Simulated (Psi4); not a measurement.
# B3LYP/6-31G(d) (Cartesian functions) run of C4H8 (cis-2-butene)

Aim: the energy change on altering one bond length of C4H8 (cis-2-butene) at B3LYP/6-31G* (Cartesian functions), from 2 runs. 

Program for the calculation: Psi4 1.11.

2 further runs of the same task are left out: 2 set aside as unsound or not needed. Runs told in other sessions of the task aren't counted.

**Experimental background.**

From NIST CCCBDB, for the gas: dipole moment 0.26 D.

The runs below are set against these values where they give the same quantity.

### 1 The system as given

C4H8 has 12 atoms, charge 0, and is taken as a singlet. SMILES: `C/C=C\C`. The coordinates come from a PBE0-D4/def2-TZVP relaxation.

Bond lengths: C1–C2 1.491 Å, C2–C3 1.330 Å, C3–C4 1.491 Å, C1–H5 1.095 Å, C1–H6 1.095 Å, C1–H7 1.090 Å, C2–H8 1.088 Å, C3–H9 1.088 Å, C4–H10 1.095 Å, C4–H11 1.090 Å, C4–H12 1.095 Å. Some angles: C1–C2–C3 127.6°, C2–C3–C4 127.6°, C1–C2–H8 115.2°, C3–C2–H8 117.2°, C2–C1–H5 110.7°, C2–C1–H6 110.7°, C2–C1–H7 112.9°, C2–C3–H9 117.2°, C4–C3–H9 115.2°, C3–C4–H10 110.7°.

### 2 Energy and gradient at B3LYP/6-31G(d) (Cartesian functions)

Input file calc.in:

```
memory 2200 mb

molecule geom {
  0 1
  C
  C 1 r2
  C 2 r3 1 a3
  C 3 r4 2 a4 1 d4
  H 1 r5 2 a5 3 d5
  H 1 r6 5 a6 2 d6
  H 1 r7 6 a7 5 d7
  H 2 r8 3 a8 4 d8
  H 3 r9 2 a9 8 d9
  H 4 r10 3 a10 9 d10
  H 4 r11 10 a11 3 d11
  H 4 r12 11 a12 10 d12

  r2 = 1.491
  r3 = 1.330213
  a3 = 127.60258
  r4 = 1.490997
  a4 = 127.60539
  d4 = -0.00738
  r5 = 1.094813
  a5 = 110.72591
  d5 = 120.93134
  r6 = 1.094802
  a6 = 106.49782
  d6 = -120.44337
  r7 = 1.089991
  a7 = 107.84562
  d7 = 115.54079
  r8 = 1.08789
  a8 = 117.15469
  d8 = 179.97503
  r9 = 1.087896
  a9 = 117.15483
  d9 = 0.01512
  r10 = 1.094844
  a10 = 110.72179
  d10 = 58.95543
  r11 = 1.090038
  a11 = 107.84637
  d11 = -124.01366
  r12 = 1.094829
  a12 = 107.8486
  d12 = 114.65285
  symmetry c1
}

set basis 6-31G*
set puream false
set e_convergence 1e-09
set d_convergence 1e-08
set scf_type pk
set dft_radial_points 99
set dft_spherical_points 590

energy_value, wavefunction = gradient("b3lyp", return_wfn=True)
oeprop(wavefunction, "LOWDIN_CHARGES", "MAYER_INDICES", "MULLIKEN_CHARGES", title="B3LYP")
```

Started as:

```bash
$ psi4 -n 1 calc.in calc.out
```

calc.out:

```text
[...]
  Running in c1 symmetry.
[...]
  Nuclear repulsion =  117.996742388638680
[...]
  Multiplicity = 1
[...]
  Nalpha       = 16
  Nbeta        = 16
[...]
    Number of basis functions: 76
[...]
   @RKS iter   1:  -156.86150842444982   -3.06091e-01   1.07160e-02 DIIS/ADIIS
[...]
   @RKS iter  11:  -157.22440127878980    5.68434e-14   7.71331e-10 DIIS
[...]
    Orbital Energies [Eh]
    ---------------------
    Doubly Occupied:
       1A    -10.175402     2A    -10.174711     3A    -10.174595
       4A    -10.174396     5A     -0.792183     6A     -0.719448
       7A     -0.650461     8A     -0.520467     9A     -0.474360
      10A     -0.413366    11A     -0.409676    12A     -0.397703
      13A     -0.380514    14A     -0.357546    15A     -0.327568
      16A     -0.234589
[...]
  @RKS Final Energy:  -157.22440127878980
   => Energetics <=
    Nuclear Repulsion Energy =            117.9967423886386797
    One-Electron Energy =                -443.3202632120111844
    Two-Electron Energy =                 188.0783780734593620
    DFT Exchange-Correlation Energy =     -19.9792585288766382
    Empirical Dispersion Energy =           0.0000000000000000
    VV10 Nonlocal Energy =                  0.0000000000000000
    Total Energy =                       -157.2244012787897987
[...]
 Multipole Moments:
 ------------------------------------------------------------------------------------
     Multipole            Electronic (a.u.)      Nuclear  (a.u.)        Total (a.u.)
 ------------------------------------------------------------------------------------
 L = 1.  Multiply by 2.5417464519 to convert [e a0] to [Debye]
 Dipole X            :          0.0007471           -0.0010805           -0.0003334
 Dipole Y            :          1.0660772           -1.1084083           -0.0423311
 Dipole Z            :          1.3840820           -1.4390428           -0.0549608
 Magnitude           :                                                    0.0693738
[...]
  -Total Gradient:
     Atom            X                  Y                   Z
    ------   -----------------  -----------------  -----------------
       1       -0.000018483353    -0.001081425113     0.003698404855
       2        0.000005877135    -0.005462143708    -0.000686882928
       3        0.000035981905     0.000728477418    -0.005468157891
       4       -0.000006547509     0.003866496428    -0.000082307100
       5        0.001944889525    -0.001140687974     0.001528057789
       6       -0.001939404586    -0.001146329031     0.001527717678
       7        0.000002356192     0.001715057299     0.001339384696
       8       -0.000000216755    -0.002180400639    -0.000244462864
       9       -0.000019342484     0.000318228724    -0.002167326193
      10        0.001923220729     0.001760736688    -0.000704667355
      11       -0.000001390832     0.000855200669     0.001968734242
      12       -0.001926958930     0.001765886725    -0.000709669453
[...]
```

Run time: 29 s. Hardware: 1 thread of Intel Xeon Platinum 8259CL at 2.50GHz (Skylake/Cascade Lake), shared host; peak memory 1.6 GiB.

### 3 The distorted shape, same level

Input file input.inp:

```
memory 2200 MB

molecule {
  C     -1.90063173     2.65094749    -0.04336355
  C     -1.24402749     0.45468889     1.59495342
  C      0.55164696    -1.26214619     1.21166027
  C      2.35115756    -1.41457150    -0.95103680
  H     -3.87053894     2.53733716    -0.66536690
  H     -1.71644013     4.42602393     1.00326127
  H     -0.71497977     2.78230235    -1.72255528
  H     -2.38296543     0.25766605     3.29506442
  H      0.75288390    -2.74108365     2.62540217
  H      2.11620980    -3.48631793    -2.09733144
  H      2.08735179     0.09932589    -2.32275120
  H      4.30749653    -1.33121568    -0.28301861
  units au
  symmetry c1
}

set basis 6-31G*
set puream false
set e_convergence 1e-09
set d_convergence 1e-08
set scf_type pk
set dft_radial_points 99
set dft_spherical_points 590

e, wfn = gradient('b3lyp', return_wfn=True)
oeprop(wfn, 'MULLIKEN_CHARGES', 'QUADRUPOLE', 'DIPOLE', title='B3LYP')
```

Started as:

```bash
$ psi4 -n 1 input.inp input.out
```

input.out:

```text
[...]
  Running in c1 symmetry.
[...]
  Nuclear repulsion =  117.409394571763542
[...]
  Multiplicity = 1
[...]
  Nalpha       = 16
  Nbeta        = 16
[...]
    Number of basis functions: 76
[...]
   @RKS iter   1:  -156.84806717539419   -3.48102e-01   1.06782e-02 DIIS/ADIIS
[...]
   @RKS iter  11:  -157.21317331792775   -4.09273e-12   6.13153e-09 DIIS
[...]
  @RKS Final Energy:  -157.21317331792775
   => Energetics <=
    Nuclear Repulsion Energy =            117.4093945717635421
    One-Electron Energy =                -442.1500032616816043
    Two-Electron Energy =                 187.4652114897957631
    DFT Exchange-Correlation Energy =     -19.9377761178054520
    Empirical Dispersion Energy =           0.0000000000000000
    VV10 Nonlocal Energy =                  0.0000000000000000
    Total Energy =                       -157.2131733179277546
[...]
  -Total Gradient:
     Atom            X                  Y                   Z
    ------   -----------------  -----------------  -----------------
       1        0.001720574931    -0.003071584800     0.001558844787
       2        0.004203901859    -0.001604462811    -0.003344642925
       3       -0.003147171186     0.007686790186    -0.000495666818
       4        0.004278635040     0.051033931267     0.028426950439
       5        0.002429944990    -0.000367502818     0.001101362313
       6       -0.000111605683    -0.002559235119    -0.000821591811
       7       -0.000893984783    -0.000619766588     0.001898219901
       8        0.001235965363    -0.000445262661    -0.001634483189
       9       -0.000900184145     0.001519864483    -0.001020040704
      10       -0.007139370184    -0.055807525999    -0.029979949473
      11        0.000318316498     0.001230014658     0.003031806260
      12       -0.001994908805     0.003005767272     0.001278007541
[...]
 Multipole Moments:
 ------------------------------------------------------------------------------------
     Multipole            Electronic (a.u.)      Nuclear  (a.u.)        Total (a.u.)
 ------------------------------------------------------------------------------------
 L = 1.  Multiply by 2.5417464519 to convert [e a0] to [Debye]
 Dipole X            :         -0.4458693            0.4513860            0.0055167
 Dipole Y            :         -0.6252584            0.7162020            0.0909436
 Dipole Z            :          1.5903362           -1.6105076           -0.0201714
 Magnitude           :                                                    0.0933170
 L = 2.  Multiply by 1.3450342976 to convert [e a0^2] to [Debye ang]
 Quadrupole XX       :       -137.4103921          118.0098695          -19.4005227
 Quadrupole XY       :         91.9300838          -92.5975297           -0.6674459
[...]
```

Run time: 29 s. Hardware: 1 thread of Intel Xeon Platinum 8259CL at 2.50GHz (Skylake/Cascade Lake), shared host; peak memory 1.6 GiB.

### 4 Results

Level: B3LYP/6-31G* (Cartesian functions).

```
                                                          quantity          value
                                         first shape: total energy  -157.22440 Eh
                                        first shape: dipole moment         0.18 D
                                          first shape: HOMO energy       -6.38 eV
                                          first shape: LUMO energy        1.07 eV
                                        first shape: HOMO–LUMO gap        7.45 eV
                             first shape: largest force on an atom     0.284 eV/Å
                                     distorted shape: total energy  -157.21317 Eh
                                    distorted shape: dipole moment         0.24 D
                                      distorted shape: HOMO energy       -6.40 eV
                                      distorted shape: LUMO energy        0.93 eV
                                    distorted shape: HOMO–LUMO gap        7.32 eV
                         distorted shape: largest force on an atom     3.278 eV/Å
energy change with the C4–H10 bond stretched from 1.095 to 1.259 Å       0.306 eV
```

With the C4–H10 bond stretched from 1.095 to 1.259 Å the energy rises by 0.31 eV (29.5 kJ/mol). The first shape isn't relaxed at this level, so the change isn't measured from a minimum. The largest force (first shape) is 0.28 eV/Å: the shape isn't a stationary point for this species at this level. Experiment gives 0.26 D for the dipole moment (NIST CCCBDB), so the computed value is 0.08 D (32 %) too low.
